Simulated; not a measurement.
# BSiNH (doublet): correlated methods under varied settings

Aim: run BSiNH (doublet) at one geometry under a spread of methods and options, and see what each costs and gives.

The runs use an electronic-structure code, Gaussian basis; the settings change from run to run.

20 further runs of the same task are left out: 9 that didn't finish, 11 set aside as unsound or not needed.

### Step 1. The geometry

The geometry is a PBE0/def2-TZVP stationary point (not a proven minimum) of the parent state, kept for this charge and spin.

4 atoms, charge 0, spin multiplicity 2.

Atoms are counted from 1 here; the program's logs count them from 0.

Bond lengths: N1–B2 1.336 Å, N1–Si3 1.777 Å, B2–Si3 2.063 Å, B2–H4 1.181 Å. Angles: B2–N1–Si3 81.7°, N1–B2–Si3 58.5°, N1–B2–H4 153.5°, Si3–B2–H4 148.1°, N1–Si3–B2 39.9°.

### Step 2. MP2 on ROHF/6-31G

The input, in.yaml:

```yaml
crystal:
  periodic: [false, false, false]
  atoms:
    - {symbol: N, position_ang: [0.000000, -0.759800, 0.665432]}
    - {symbol: B, position_ang: [0.000000, 0.473968, 1.177819]}
    - {symbol: Si, position_ang: [0.000000, 0.151704, -0.859531]}
    - {symbol: H, position_ang: [0.000000, 1.247631, 2.069996]}
basis:
  gaussian: {orbitals: 6-31G}
magnetization: {spin_polarized: false, initial_magnetization: 1}
correlation: {method: mp2, electrons: outside_noble_gas}
```

Command:

```sh
> dft run in.yaml --threads 1 --pin off --events-out ev --progress --plain --max-ram 2393MiB
```

The log of the run:

```text
Functional definition: HF
  name "HF"
  cite "Fock, Z. Phys. 61, 126 (1930) doi:10.1007/BF01340294"
  parent pbe
  exchange = exact_x
  correlation = 0
430 factors; integrals over basis functions are off by at most 2.3e-4 eV
mean field evaluation 1: about -10023.6496 eV, gradient 3.7e1 eV
mean field evaluation 2: about -10023.6539 eV, gradient 3.7e1 eV
mean field evaluation 4: about -10027.2567 eV, gradient 3.2e0 eV
mean field evaluation 8: about -10027.3097 eV, gradient 2.5e-3 eV
mean field evaluation 16: about -10024.0240 eV, gradient 2.0e-4 eV
mean field -10027.30967498 eV, -368.4968338010 hartree, gradient 5.8e-6 eV, S^2 0.750000; 2 other end points of the search recorded, 0 dependent functions left out
mean field evaluation 32: about -10027.4104 eV, gradient 2.3e-4 eV
7 core orbitals not correlated: weight in the atoms' cores, before any rotation towards them, 1.000 or more for the frozen orbitals, at most 0.000 for the correlated occupied ones
reference -10027.30967498 eV, -368.4968338010 hartree; 7, 6 occupied and 19, 20 virtual orbitals, 430 factors
second order -6.01337946 eV of doubles, -0.04422798 eV of singles
Total energy: -10033.36728242 eV, -368.7194467684 hartree
```

It took 0.6 s on 1 thread of Arm Neoverse V2, shared host.

### Step 3. CCSD/6-31G

Changes to in.yaml since step 2:

```diff
@@ -10,2 +10,5 @@
 magnetization: {spin_polarized: false, initial_magnetization: 1}
-correlation: {method: mp2, electrons: outside_noble_gas}
+hamiltonian: {xc: {name: B3LYP}}
+correlation: {method: ccsd, electrons: valence}
+accuracy: high
+output: {forces: true}
```

Launched as before.

The log of the run, shortened:

```text
Functional definition: B3LYP
  name "B3LYP"
  cite "Stephens, Devlin, Chabalowski & Frisch, J. Phys. Chem. 98, 11623 (1994) doi:10.1021/j100096a001"
  cite "Becke, Phys. Rev. A 38, 3098 (1988) doi:10.1103/PhysRevA.38.3098"
  cite "Lee, Yang & Parr, Phys. Rev. B 37, 785 (1988) doi:10.1103/PhysRevB.37.785"
  cite "Vosko, Wilk & Nusair, Can. J. Phys. 58, 1200 (1980) doi:10.1139/p80-159"
[...]
796 factors; integrals over basis functions are off by at most 3.5e-9 eV
[...]
mean field -10056.99375586 eV, -369.5877036528 hartree, gradient 5.2e-8 eV, S^2 0.750000; 3 other end points of the search recorded, 0 dependent functions left out
[...]
7 core orbitals not correlated: weight in the atoms' cores, before any rotation towards them, 1.000 or more for the frozen orbitals, at most 0.000 for the correlated occupied ones
reference -10026.93500670 eV, -368.4830649954 hartree; 7, 6 occupied and 19, 20 virtual orbitals, 796 factors
second order -6.43816728 eV of doubles, -0.31493818 eV of singles
cycle   1  -6.12193744 eV  change    6.2e-1 eV  update   1.2e-1
[...]
cycle  25  -6.56876711 eV  change  -7.5e-10 eV  update  9.2e-10
[...]
Total energy: -10033.50377380 eV, -368.7244627342 hartree
Atom 0 at     0.000000    -0.759800     0.665432 Å, force    -0.000000    -1.368093     0.571140 eV/Å
Atom 1 at     0.000000     0.473968     1.177819 Å, force    -0.000000     0.895874     1.607721 eV/Å
Atom 2 at     0.000000     0.151704    -0.859531 Å, force    -0.000000     0.361127    -2.239860 eV/Å
Atom 3 at     0.000000     1.247631     2.069996 Å, force     0.000000     0.111092     0.060999 eV/Å
Dipole moment:    -0.000000     0.320323    -0.123517 e Å
```

It took 11 s on 1 thread of Arm Neoverse V2, shared host.

From the report: correlation -6.5688 eV; T1 0.015; largest double amplitude 0.08. The orbitals are Kohn-Sham ones, so correlation energy and T1 don't compare with those on Hartree-Fock orbitals.

### Step 4. BCCD(T) on ROHF/cc-pVDZ

Changes to in.yaml since step 3:

```diff
@@ -8,7 +8,6 @@
 basis:
-  gaussian: {orbitals: 6-31G}
+  gaussian: {orbitals: cc-pVDZ}
 magnetization: {spin_polarized: false, initial_magnetization: 1}
-hamiltonian: {xc: {name: B3LYP}}
-correlation: {method: ccsd, electrons: valence}
+correlation: {method: bccd_t, electrons: valence, diis_vectors: 12}
 accuracy: high
-output: {forces: true}
+scf: {lower_state_search: off}
```

The command is unchanged.

The log of the run, shortened:

```text
Functional definition: HF
  name "HF"
  cite "Fock, Z. Phys. 61, 126 (1930) doi:10.1007/BF01340294"
  parent pbe
[...]
1105 factors; integrals over basis functions are off by at most 3.8e-9 eV
[...]
mean field -10030.03967943 eV, -368.5971596138 hartree, gradient 1.5e-8 eV, S^2 0.750000; 0 other end points of the search recorded, 0 dependent functions left out
7 core orbitals not correlated: weight in the atoms' cores, before any rotation towards them, 1.000 or more for the frozen orbitals, at most 0.000 for the correlated occupied ones
reference -10030.03967943 eV, -368.5971596138 hartree; 7, 6 occupied and 37, 38 virtual orbitals, 1105 factors
second order -8.65402291 eV of doubles, -0.06408508 eV of singles
cycle   1  -8.80629171 eV  change   -8.6e-2 eV  update   1.1e-1
[...]
cycle  27  -9.22658620 eV  change   9.8e-10 eV  update   1.5e-9
perturbative correction -0.47348676 eV, -0.0174003175 hartree
Total energy: -10039.73975239 eV, -368.9536307203 hartree
Checks for a lower state left out: stability, starts, cluster_reference, orbital_swaps, neighbouring_geometries, increment
```

It took 4.5 s on 1 thread of Arm Neoverse V2, shared host.

From the report: correlation -9.7001 eV; largest double amplitude 0.07.

### Step 5. All runs side by side

Where basis and cores are those of an earlier UCCSDT(Q)/cc-pVDZ run (-10039.8030 eV), and the state is the same kind, the miss against it is given.

```
                         level         correlated  functions  energy (eV)  from UCCSDT(Q) (meV)   time
             MP2 on ROHF/6-31G  outside noble gas         33  -10033.3673                        0.6 s
CCSD/6-31G (on B3LYP orbitals)            valence         33  -10033.5038                         11 s
       BCCD(T) on ROHF/cc-pVDZ            valence         51  -10039.7398                  63.2  4.5 s
```

### Step 6. What came out

| quantity | value |
| --- | --- |
| runs | 3 |
| quickest | MP2 on ROHF/6-31G, 0.6 s |
| slowest | CCSD/6-31G (on B3LYP orbitals), 11 s |

Total energies in different bases, with other cores or another treatment of relativity can't be set against each other. CCSD/6-31G (on B3LYP orbitals) took 18 times as long as MP2 on ROHF/6-31G; the jobs differ in more than the method.
